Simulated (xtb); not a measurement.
xtb input (GFN1-xTB):

```bash
xtb mol.xyz --gfn 1 --sp --chrg 0 --uhf 1
```
mol.xyz:
```
9

C      0.86960503     1.66518517    -0.12267063
C      0.10658209     0.63012540     0.03870510
C     -0.68708286    -0.44387260     0.20689303
C     -0.34283198    -1.75679535    -0.09043260
H      1.53637185     2.01545253     0.66246752
H      0.88059896     2.23165153    -1.05148823
H     -1.67916485    -0.25344235     0.61049230
H      0.62962337    -2.00162375    -0.49338437
H     -1.04506298    -2.55989368     0.07694336
```

Output:

```
-----------------------------------------------------------
     |                   =====================                   |
     |                           x T B                           |
     |                   =====================                   |
     |                         S. Grimme                         |
     |          Mulliken Center for Theoretical Chemistry        |
     |                    University of Bonn                     |
      -----------------------------------------------------------

   xtb is free software: you can redistribute it and/or modify it under
   the terms of the GNU Lesser General Public License as published by
   the Free Software Foundation, either version 3 of the License, or
   (at your option) any later version.

   xtb is distributed in the hope that it will be useful,
   but WITHOUT ANY WARRANTY; without even the implied warranty of
   MERCHANTABILITY or FITNESS FOR A PARTICULAR PURPOSE.  See the
   GNU Lesser General Public License for more details.

   Cite this work as:
   * C. Bannwarth, E. Caldeweyher, S. Ehlert, A. Hansen, P. Pracht,
     J. Seibert, S. Spicher, S. Grimme, WIREs Comput. Mol. Sci., 2020, 11,
     e01493. DOI: 10.1002/wcms.1493

   for GFN2-xTB:
   * C. Bannwarth, S. Ehlert and S. Grimme., J. Chem. Theory Comput., 2019,
     15, 1652-1671. DOI: 10.1021/acs.jctc.8b01176
   for GFN1-xTB:
   * S. Grimme, C. Bannwarth, P. Shushkov, J. Chem. Theory Comput., 2017,
     13, 1989-2009. DOI: 10.1021/acs.jctc.7b00118
   for GFN0-xTB:
   * P. Pracht, E. Caldeweyher, S. Ehlert, S. Grimme, ChemRxiv, 2019, preprint.
     DOI: 10.26434/chemrxiv.8326202.v1
   for GFN-FF:
   * S. Spicher and S. Grimme, Angew. Chem. Int. Ed., 2020, 59, 15665-15673.
     DOI: 10.1002/anie.202004239

   for ALPB and GBSA implicit solvation:
   * S. Ehlert, M. Stahn, S. Spicher, S. Grimme, J. Chem. Theory Comput.,
     2021, 17, 4250-4261. DOI: 10.1021/acs.jctc.1c00471

   for ddCOSMO and CPCM-X implicit solvation:
   * M. Stahn, S. Ehlert, S. Grimme, J. Phys. Chem. A,
     2023, XX, XXXX-XXXX. DOI: 10.1021/acs.jpca.3c04382

   for DFT-D4:
   * E. Caldeweyher, C. Bannwarth and S. Grimme, J. Chem. Phys., 2017,
     147, 034112. DOI: 10.1063/1.4993215
   * E. Caldeweyher, S. Ehlert, A. Hansen, H. Neugebauer, S. Spicher,
     C. Bannwarth and S. Grimme, J. Chem. Phys., 2019, 150, 154122.
     DOI: 10.1063/1.5090222
   * E. Caldeweyher, J.-M. Mewes, S. Ehlert and S. Grimme, Phys. Chem. Chem. Phys.
     2020, 22, 8499-8512. DOI: 10.1039/D0CP00502A

   for sTDA-xTB:
   * S. Grimme and C. Bannwarth, J. Chem. Phys., 2016, 145, 054103.
     DOI: 10.1063/1.4959605

   in the mass-spec context:
   * V. Asgeirsson, C. Bauer and S. Grimme, Chem. Sci., 2017, 8, 4879.
[...]
      -------------------------------------------------------------
                  HL-Gap            0.1149490 Eh            3.1279 eV
             Fermi-level           -0.3410329 Eh           -9.2800 eV

 SCC (total)                   0 d,  0 h,  0 min,  0.005 sec
 SCC setup                      ...        0 min,  0.000 sec (  1.489%)
 Dispersion                     ...        0 min,  0.000 sec (  0.725%)
 classical contributions        ...        0 min,  0.000 sec (  0.407%)
 integral evaluation            ...        0 min,  0.001 sec ( 23.717%)
 iterations                     ...        0 min,  0.001 sec ( 25.998%)
 molecular gradient             ...        0 min,  0.002 sec ( 44.759%)
 printout                       ...        0 min,  0.000 sec (  2.743%)

         :::::::::::::::::::::::::::::::::::::::::::::::::::::
         ::                     SUMMARY                     ::
         :::::::::::::::::::::::::::::::::::::::::::::::::::::
         :: total energy             -11.014599342030 Eh    ::
         :: gradient norm              0.013379029429 Eh/a0 ::
         :: HOMO-LUMO gap              3.127921813727 eV    ::
         ::.................................................::
         :: SCC energy               -11.231882929492 Eh    ::
         :: -> electrostatic           0.000644481992 Eh    ::
         :: repulsion energy           0.219604635236 Eh    ::
         :: dispersion energy         -0.002321047774 Eh    ::
         :: halogen bond corr.         0.000000000000 Eh    ::
         :: add. restraining           0.000000000000 Eh    ::
         :: total charge              -0.000000000000 e     ::
         :::::::::::::::::::::::::::::::::::::::::::::::::::::

           -------------------------------------------------
          |                Property Printout                |
           -------------------------------------------------

    * Orbital Energies and Occupations

         #    Occupation            Energy/Eh            Energy/eV
      -------------------------------------------------------------
         1        2.0000           -0.6475263             -17.6201
         2        2.0000           -0.6408322             -17.4379
         3        2.0000           -0.6092668             -16.5790
         4        2.0000           -0.5749539             -15.6453
         5        2.0000           -0.5469471             -14.8832
         6        2.0000           -0.5448509             -14.8261
         7        2.0000           -0.5217691             -14.1981
         8        2.0000           -0.4916139             -13.3775
         9        2.0000           -0.4611848             -12.5495
        10        2.0000           -0.4405928             -11.9891
        11        1.0000           -0.3461626              -9.4196 (HOMO)
        12                         -0.2312135              -6.2916 (LUMO)
        13                         -0.1984849              -5.4010
        14                         -0.1183504              -3.2205
        15                         -0.1025581              -2.7907
        16                         -0.0948247              -2.5803
Note: The following floating-point exceptions are signalling: IEEE_DENORMAL
normal termination of xtb
        17                         -0.0685439              -1.8652
        18                         -0.0547913              -1.4909
        19                          0.1983565               5.3976
        20                          0.2548671               6.9353
        21                          0.3117630               8.4835
        22                          0.3395304               9.2391
       ...                                ...                  ...
        26                          0.9499917              25.8506
      -------------------------------------------------------------
                  HL-Gap            0.1149490 Eh            3.1279 eV
             Fermi-level           -0.3410329 Eh           -9.2800 eV

  Mulliken/CM5 charges         n(s)   n(p)   n(d)
     1C    -0.09205 -0.18838   1.030  3.062  0.000
     2C    -0.00286 -0.01616   1.125  2.878  0.000
     3C    -0.01977 -0.07505   1.041  2.979  0.000
     4C    -0.09248 -0.19403   1.049  3.044  0.000
     5H     0.05129  0.10356   0.949  0.000  0.000
     6H     0.05129  0.10356   0.949  0.000  0.000
     7H     0.04006  0.09615   0.960  0.000  0.000
     8H     0.03222  0.08541   0.968  0.000  0.000
     9H     0.03231  0.08494   0.968  0.000  0.000

Wiberg/Mayer (AO) data.
largest (>0.10) Wiberg bond orders for each atom

 ---------------------------------------------------------------------------
     #   Z sym  total        # sym  WBO       # sym  WBO       # sym  WBO
 ---------------------------------------------------------------------------
     1   6 C    3.990 --     2 C    2.022     5 H    0.938     6 H    0.938
     2   6 C    3.816 --     1 C    2.022     3 C    1.519     4 C    0.213
     3   6 C    3.994 --     2 C    1.519     4 C    1.471     7 H    0.946
     4   6 C    3.727 --     3 C    1.471     8 H    0.985     9 H    0.985
                             2 C    0.213
     5   1 H    1.005 --     1 C    0.938
     6   1 H    1.005 --     1 C    0.938
     7   1 H    1.005 --     3 C    0.946
     8   1 H    1.004 --     4 C    0.985
     9   1 H    1.006 --     4 C    0.985
 ---------------------------------------------------------------------------

Topologies differ in total number of bonds
Writing topology from bond orders to xtbtopo.mol

 dipole moment from electron density (au)
     X       Y       Z
   0.0016   0.1897   0.0233  total (Debye):    0.486

           -------------------------------------------------
          | TOTAL ENERGY              -11.014599342030 Eh   |
          | GRADIENT NORM               0.013379029429 Eh/α |
          | HOMO-LUMO GAP               3.127921813727 eV   |
           -------------------------------------------------

------------------------------------------------------------------------
------------------------------------------------------------------------
 total:
 SCF:
```
